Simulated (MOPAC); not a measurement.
A run for MOPAC: PM3 on CN, 2S+1 = 2, a spin state set in the input, which need not be the lowest, a point of a bond scan (R = 1.270 Å).

```
PM3 1SCF PRECISE CHARGE=0 UHF MS=0.5 THREADS=1
CN

C      0.00000000 1     0.00000000 1     0.00000000 1
N      0.00000000 1     0.00000000 1     1.27027000 1
```

Output:

```
*******************************************************************************
 **                                                                           **
 **                              MOPAC v23.2.5                                **
 **                                                                           **
 *******************************************************************************
 ** MOPAC's Digital Object Identifier: https://doi.org/10.5281/zenodo.6511958 **
 **                                                                           **
 ** Please cite the open-source release paper for use of this MOPAC version:  **
 ** J. E. Moussa and J. J. P. Stewart (2026)                                  **
 ** MOPAC: An open-source semiempirical molecular orbital program             **
 ** J. Open Source Softw., 11(119), 8025, https://doi.org/10.21105/joss.08025 **
 *******************************************************************************

                              PM3 CALCULATION RESULTS

 *******************************************************************************
 *  PM3        - The PM3 Hamiltonian to be used
 *  UHF        - UNRESTRICTED HARTREE-FOCK CALCULATION
 *
 *
 *
 *                 CHARGE ON SYSTEM = 0
 *
 *
 *
 *  MS=        - IN MECI, MAGNETIC COMPONENT OF SPIN =  0.5
 *  PRECISE    - TIGHTER CRITERIA TO BE USED
 *  1SCF       - DO 1 SCF AND THEN STOP
 *  THREADS=1  - MULTI-THREADING NOT USED
 *  T=         - A TIME OF 172800.0 SECONDS REQUESTED
 *  DUMP=N     - RESTART FILE WRITTEN EVERY 7200.0 SECONDS REQUESTED
 *******************************************************************************
PM3 1SCF PRECISE CHARGE=0 UHF MS=0.5 THREADS=1
 CN

   ATOM   CHEMICAL          X               Y               Z
  NUMBER   SYMBOL      (ANGSTROMS)     (ANGSTROMS)     (ANGSTROMS)

     1       C          0.00000000  *   0.00000000  *   0.00000000  *
     2       N          0.00000000  *   0.00000000  *   1.27027000  *



          CARTESIAN COORDINATES

    NO.       ATOM           X           Y           Z

     1         C          0.0000      0.0000      0.0000
     2         N          0.0000      0.0000      1.2703

  C: (PM3): J. J. P. STEWART, J. COMP. CHEM. 10, 209 (1989).
  N: (PM3): J. J. P. STEWART, J. COMP. CHEM. 10, 209 (1989).

           Empirical Formula: C N  =     2 atoms



      MOLECULAR POINT GROUP   :   C*v


          UHF CALCULATION, NO. OF ALPHA ELECTRONS =    5
                           NO. OF BETA  ELECTRONS =    4

 -------------------------------------------------------------------------------
 PM3 1SCF PRECISE CHARGE=0 UHF MS=0.5 THREADS=1
 CN



     1SCF WAS SPECIFIED, SO BFGS WAS NOT USED
     SCF FIELD WAS ACHIEVED


                              PM3 CALCULATION
                                                       MOPAC v23.2.5 Linux




          FINAL HEAT OF FORMATION =        137.16660 KCAL/MOL =     573.90504 KJ/MOL


          COSMO AREA              =         61.52 SQUARE ANGSTROMS
          COSMO VOLUME            =         43.93 CUBIC ANGSTROMS

          IONIZATION POTENTIAL    =         12.301863 EV
          ALPHA SOMO LUMO (EV)    =        -12.713 -0.556
          BETA  SOMO LUMO (EV)    =        -12.302 -4.093
          NO. OF ALPHA ELECTRONS  =          5
          NO. OF BETA  ELECTRONS  =          4
          MOLECULAR WEIGHT        =         26.0177         POINT GROUP:  C*v

          MOLECULAR DIMENSIONS (Angstroms)

            Atom       Atom       Distance
            N     2    C     1     1.27027
            N     2    C     1     0.00000
            C     1    N     2     0.00000


          SCF CALCULATIONS        =          1





   ATOM   CHEMICAL          X               Y               Z
  NUMBER   SYMBOL      (ANGSTROMS)     (ANGSTROMS)     (ANGSTROMS)

     1       C          0.00000000  *   0.00000000  *   0.00000000  *
     2       N          0.00000000  *   0.00000000  *   1.27027000  *

                             CARTESIAN COORDINATES

   1    C        0.000000000     0.000000000     0.000000000
   2    N        0.000000000     0.000000000     1.270270000


           Empirical Formula: C N  =     2 atoms



      MOLECULAR POINT GROUP   :   C*v


          ALPHA EIGENVALUES
 -29.74448 -15.13082 -13.78840 -13.13765 -12.71291  -0.55569   0.07561   4.52138


           BETA EIGENVALUES
 -28.83933 -14.56506 -12.80329 -12.30186  -4.09318   0.35230   1.19949   4.73477


              NET ATOMIC CHARGES AND DIPOLE CONTRIBUTIONS

  ATOM NO.   TYPE          CHARGE      No. of ELECS.   s-Pop       p-Pop
    1          C           0.171595        3.8284     1.85653     1.97187
    2          N          -0.171595        5.1716     1.81695     3.35465
 DIPOLE           X         Y         Z       TOTAL
 POINT-CHG.     0.000     0.000    -1.047     1.047
 HYBRID        -0.000    -0.000     0.424     0.424
 SUM           -0.000    -0.000    -0.623     0.623


          ATOMIC ORBITAL ELECTRON POPULATIONS

     Atom    s        px        py        pz
    1  C   1.85653   0.65028   0.31767   1.00393
    2  N   1.81695   1.34972   0.68233   1.32259


                    (SZ)    =    0.500000
                    (S**2)  =    0.750076


          ATOMIC ORBITAL SPIN POPULATIONS

    Atom   Total    s     px     py     pz
         Atomic
    1  C  0.3094  0.002 -0.007  0.318 -0.003
    2  N  0.6906  0.002  0.007  0.682 -0.000

 **********************
 *                    *
 * JOB ENDED NORMALLY *
 *                    *
 **********************




 == MOPAC DONE ==
```

The run finished.

Cost: roughly 0.020 core-seconds.
